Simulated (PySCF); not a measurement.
PySCF input (TPSS/def2-TZVPD):

```python
from pyscf import gto, scf, dft

mol = gto.M(
    atom='''
    N    -1.17990933   -0.14325443   -0.00489813
    N    -0.09167394    0.33877156    0.01039406
    O     1.11263537   -0.17107749   -0.00480894
    ''',
    basis='def2-tzvpd',
    charge=-1,
    spin=1,
    verbose=4,
)

mf = dft.UKS(mol, xc='tpss').density_fit(auxbasis='def2-universal-jkfit')
mf.grids.level = 3
mf.conv_tol = 1e-9
mf.max_cycle = 100
mf.max_memory = 1500
mf.kernel()
if not mf.converged:
    mf = mf.newton()
    mf.kernel(mf.make_rdm1())
for _ in range(2):
    mo, _, stable, _ = mf.stability(return_status=True)
    if stable:
        break
    mf.kernel(mf.make_rdm1(mo, mf.mo_occ))
mf.analyze()
```

Output:

```
PySCF version 2.14.0

[INPUT] verbose = 4
[INPUT] num. atoms = 3
[INPUT] num. electrons = 23
[INPUT] charge = -1
[INPUT] spin (= nelec alpha-beta = 2S) = 1
[INPUT] symmetry False subgroup None
[INPUT] Mole.unit = angstrom
[INPUT] Symbol           X                Y                Z      unit          X                Y                Z       unit  Magmom
[INPUT]  1 N     -1.179909330000  -0.143254430000  -0.004898130000 AA   -2.229705485519  -0.270711638831  -0.009256124223 Bohr   0.0
[INPUT]  2 N     -0.091673940000   0.338771560000   0.010394060000 AA   -0.173238639360   0.640185467192   0.019641926722 Bohr   0.0
[INPUT]  3 O      1.112635370000  -0.171077490000  -0.004808940000 AA    2.102576125804  -0.323289602178  -0.009087579549 Bohr   0.0

nuclear repulsion = 57.3672907871817
number of shells = 40
number of NR pGTOs = 159
number of NR cGTOs = 114
basis = def2-tzvpd
ecp = {}

******** <class 'pyscf.df.df_jk.DFUKS'> ********
method = DFUKS
initial guess = minao
damping factor = 0
level_shift factor = 0
DIIS = <class 'pyscf.scf.diis.CDIIS'>
diis_start_cycle = 1
diis_space = 8
diis_damp = 0
SCF conv_tol = 1e-09
SCF conv_tol_grad = None
SCF max_cycles = 100
direct_scf = False
number electrons alpha = 12  beta = 11
XC library pyscf.dft.libxc version 7.1.2
    S. Lehtola, C. Steigemann, M. J. T. Oliveira, and M. A. L. Marques,  SoftwareX 7, 1–5 (2018)
XC functionals = tpss
    J. Tao, J. P. Perdew, V. N. Staroverov, and G. E. Scuseria,  Phys. Rev. Lett. 91, 146401 (2003)
    J. P. Perdew, J. Tao, V. N. Staroverov, and G. E. Scuseria,  J. Chem. Phys. 120, 6898 (2004)
    J. Tao, J. P. Perdew, V. N. Staroverov, and G. E. Scuseria,  Phys. Rev. Lett. 91, 146401 (2003)
    J. P. Perdew, J. Tao, V. N. Staroverov, and G. E. Scuseria,  J. Chem. Phys. 120, 6898 (2004)
radial grids:
    Treutler-Ahlrichs [JCP 102, 346 (1995); DOI:10.1063/1.469408] (M4) radial grids

becke partition: Becke, JCP 88, 2547 (1988); DOI:10.1063/1.454033
pruning grids: <function nwchem_prune>
grids dens level: 3
symmetrized grids: False
atomic radii adjust function: <function treutler_atomic_radii_adjust>
small_rho_cutoff = 0
Set gradient conv threshold to 3.16228e-05
tot grids = 41888
init E= -185.043381655466
  alpha nocc = 12  HOMO = -0.166181161669883  LUMO = -0.0629375117066147
  beta  nocc = 11  HOMO = -0.306603273838224  LUMO = -0.166181161669883

WARN: HOMO -0.166181161669883 >= LUMO -0.166181161669883

cycle= 1 E= -184.62116972741  delta_E= 0.422  |g|= 0.619  |ddm|=  1.2
[...]
  beta  nocc = 11  HOMO = 0.0285672821893094  LUMO = 0.136185964374413
  HOMO = 0.0838813895328  LUMO = 0.136185964374  gap/eV = 1.42328
Extra cycle  E= -184.771669913079  delta_E= 1.46e-11  |g|= 1.48e-05  |ddm|= 2.59e-05
converged SCF energy = -184.771669913079  <S^2> = 0.75371276  2S+1 = 2.0037093
uhf_internal: lowest eigs of H = [0.18332535 0.19194154 0.21668268]
<class 'pyscf.df.df_jk.DFUKS'> wavefunction is stable in the internal stability analysis
**** SCF Summaries ****
Total Energy =                        -184.771669913078995
Nuclear Repulsion Energy =              57.367290787181744
One-electron Energy =                 -371.684857079675453
Two-electron Energy =                  129.545896379414700
Two-electron Coulomb Energy =          152.091690649381604
DFT Exchange-Correlation Energy =      -22.545794269966908
HOMO-LUMO gap [eV] =                     1.423279976625972
**** MO energy ****
                             alpha | beta                alpha | beta
MO #1   energy= -18.6476672574464  | -18.6420935665075  occ= 1 | 1
MO #2   energy= -13.9744443717848  | -13.9689599481774  occ= 1 | 1
MO #3   energy= -13.8798889859227  | -13.8690126218645  occ= 1 | 1
MO #4   energy= -0.793596038581263 | -0.781439909530171 occ= 1 | 1
MO #5   energy= -0.637240381029066 | -0.621760882741633 occ= 1 | 1
MO #6   energy= -0.271098947384061 | -0.250478720446218 occ= 1 | 1
MO #7   energy= -0.180742590875322 | -0.165161933271478 occ= 1 | 1
MO #8   energy= -0.171943852593351 | -0.153088964232556 occ= 1 | 1
MO #9   energy= -0.144941261698539 | -0.127334883374456 occ= 1 | 1
MO #10  energy= -0.000309263386895037 | 0.00563572955825378 occ= 1 | 1
MO #11  energy= 0.00773625701041847 | 0.0285672821893094 occ= 1 | 1
MO #12  energy= 0.0838813895328414 | 0.136185964374413  occ= 1 | 0
MO #13  energy= 0.193349049041149  | 0.20289204138139   occ= 0 | 0
MO #14  energy= 0.196928862235595  | 0.205475014591764  occ= 0 | 0
MO #15  energy= 0.224596697169793  | 0.229284178129376  occ= 0 | 0
MO #16  energy= 0.231956852245748  | 0.23653702017014   occ= 0 | 0
MO #17  energy= 0.232499004957202  | 0.238921930592485  occ= 0 | 0
MO #18  energy= 0.274041525043249  | 0.278887795222732  occ= 0 | 0
MO #19  energy= 0.320910295244317  | 0.327352331753708  occ= 0 | 0
MO #20  energy= 0.40265848049215   | 0.413436423967283  occ= 0 | 0
MO #21  energy= 0.45724287877206   | 0.461475730197939  occ= 0 | 0
MO #22  energy= 0.459484539079584  | 0.463111807272645  occ= 0 | 0
MO #23  energy= 0.462552884872393  | 0.465732258961999  occ= 0 | 0
MO #24  energy= 0.476585010807497  | 0.483203193875069  occ= 0 | 0
MO #25  energy= 0.496854538766291  | 0.508035528133145  occ= 0 | 0
MO #26  energy= 0.546773434246586  | 0.550775313628884  occ= 0 | 0
MO #27  energy= 0.555889286903621  | 0.560440411469637  occ= 0 | 0
MO #28  energy= 0.566133008458141  | 0.574300203095849  occ= 0 | 0
MO #29  energy= 0.580845856008764  | 0.582908963347599  occ= 0 | 0
MO #30  energy= 0.592198638866671  | 0.599643600875024  occ= 0 | 0
MO #31  energy= 0.630677461477293  | 0.635203323885515  occ= 0 | 0
MO #32  energy= 0.64910564155689   | 0.656378143006851  occ= 0 | 0
MO #33  energy= 0.661595640958028  | 0.6663371161721    occ= 0 | 0
MO #34  energy= 0.669013744531433  | 0.678618339315966  occ= 0 | 0
MO #35  energy= 0.692323639164055  | 0.69621380270795   occ= 0 | 0
MO #36  energy= 0.706323867140576  | 0.714171201373822  occ= 0 | 0
MO #37  energy= 0.720989736970241  | 0.732824596188197  occ= 0 | 0
MO #38  energy= 0.74937951612177   | 0.750284228995723  occ= 0 | 0
MO #39  energy= 0.790382169124965  | 0.80482711605169   occ= 0 | 0
MO #40  energy= 0.850405184856065  | 0.860793639512842  occ= 0 | 0
MO #41  energy= 0.945921994779853  | 0.95929314594662   occ= 0 | 0
MO #42  energy= 0.955743158253594  | 0.961272599718186  occ= 0 | 0
MO #43  energy= 0.994383365130432  | 1.00664734588239   occ= 0 | 0
MO #44  energy= 1.08901865058609   | 1.09563474467596   occ= 0 | 0
MO #45  energy= 1.09854569464281   | 1.10066815038268   occ= 0 | 0
MO #46  energy= 1.1408284062719    | 1.14825848370349   occ= 0 | 0
MO #47  energy= 1.20678586081596   | 1.21658201334585   occ= 0 | 0
MO #48  energy= 1.31924156107644   | 1.33262990066979   occ= 0 | 0
MO #49  energy= 1.33795565184326   | 1.34932160710479   occ= 0 | 0
MO #50  energy= 1.41277320701448   | 1.41985118323796   occ= 0 | 0
MO #51  energy= 1.41544080694696   | 1.4213878610667    occ= 0 | 0
MO #52  energy= 1.52591861205498   | 1.54983965163937   occ= 0 | 0
MO #53  energy= 1.61619855420852   | 1.63486397956407   occ= 0 | 0
MO #54  energy= 1.69578995877743   | 1.70875938937961   occ= 0 | 0
MO #55  energy= 1.72398752481763   | 1.73612326223191   occ= 0 | 0
MO #56  energy= 1.79009505575765   | 1.79684162008308   occ= 0 | 0
MO #57  energy= 1.9320038755853    | 1.94079042949674   occ= 0 | 0
MO #58  energy= 2.01243133261389   | 2.01841616842081   occ= 0 | 0
MO #59  energy= 2.04365671102923   | 2.0601307317009    occ= 0 | 0
MO #60  energy= 2.11520011441846   | 2.12884318580644   occ= 0 | 0
MO #61  energy= 2.16947343724957   | 2.17973591354976   occ= 0 | 0
MO #62  energy= 2.3571750890255    | 2.37299605289259   occ= 0 | 0
MO #63  energy= 2.36311122673915   | 2.38511485428284   occ= 0 | 0
MO #64  energy= 2.37976779475383   | 2.39273435962072   occ= 0 | 0
MO #65  energy= 2.43397832388317   | 2.45275381374302   occ= 0 | 0
MO #66  energy= 2.60042068754711   | 2.62127905838943   occ= 0 | 0
MO #67  energy= 2.73841334781521   | 2.74977739159343   occ= 0 | 0
MO #68  energy= 2.77086696475411   | 2.79945604269769   occ= 0 | 0
MO #69  energy= 2.85768681006918   | 2.87131961295184   occ= 0 | 0
MO #70  energy= 2.98656743506697   | 2.99845234368757   occ= 0 | 0
MO #71  energy= 3.15167404284442   | 3.15810047563076   occ= 0 | 0
MO #72  energy= 3.30601417919782   | 3.32021561549354   occ= 0 | 0
MO #73  energy= 3.39813535768799   | 3.41122872287165   occ= 0 | 0
MO #74  energy= 3.47193511627506   | 3.48162924772705   occ= 0 | 0
MO #75  energy= 3.76945901041091   | 3.78704726800087   occ= 0 | 0
MO #76  energy= 3.81925134809384   | 3.83463478543921   occ= 0 | 0
MO #77  energy= 3.88396424985805   | 3.90086689869138   occ= 0 | 0
MO #78  energy= 3.93523264916148   | 3.95384503385597   occ= 0 | 0
MO #79  energy= 4.04381685394087   | 4.06508473574282   occ= 0 | 0
MO #80  energy= 4.08512214076939   | 4.10282346450464   occ= 0 | 0
MO #81  energy= 4.23773692400197   | 4.26413827331979   occ= 0 | 0
MO #82  energy= 4.3139957941462    | 4.3330933360128    occ= 0 | 0
MO #83  energy= 4.32031729385048   | 4.34101057062478   occ= 0 | 0
MO #84  energy= 4.66268616259898   | 4.69191477873791   occ= 0 | 0
MO #85  energy= 4.70088963254937   | 4.7243449538329    occ= 0 | 0
MO #86  energy= 4.77228455421463   | 4.79303956972442   occ= 0 | 0
MO #87  energy= 4.77288190741829   | 4.79650337740897   occ= 0 | 0
MO #88  energy= 4.81585507520471   | 4.84100859807669   occ= 0 | 0
MO #89  energy= 4.90130692346965   | 4.93614177906289   occ= 0 | 0
MO #90  energy= 4.96778569188899   | 4.99827237383793   occ= 0 | 0
MO #91  energy= 4.99725466197491   | 5.01632142565231   occ= 0 | 0
MO #92  energy= 5.04404078530446   | 5.06647716958738   occ= 0 | 0
MO #93  energy= 5.15699779647558   | 5.17563831388774   occ= 0 | 0
MO #94  energy= 5.22510582254267   | 5.25928951606669   occ= 0 | 0
MO #95  energy= 5.32715277947334   | 5.34490892997923   occ= 0 | 0
MO #96  energy= 5.4037801517611    | 5.41309862968116   occ= 0 | 0
MO #97  energy= 5.41177443639158   | 5.42155557260695   occ= 0 | 0
MO #98  energy= 5.60756245992121   | 5.61906577100593   occ= 0 | 0
MO #99  energy= 5.60986408850528   | 5.62347071011211   occ= 0 | 0
MO #100 energy= 5.85570618241726   | 5.87531507182656   occ= 0 | 0
MO #101 energy= 6.21645141331985   | 6.23217869628442   occ= 0 | 0
MO #102 energy= 6.21647680116064   | 6.2389514459632    occ= 0 | 0
MO #103 energy= 6.49971152670747   | 6.52071929398909   occ= 0 | 0
MO #104 energy= 6.57476423156109   | 6.59210349966887   occ= 0 | 0
```
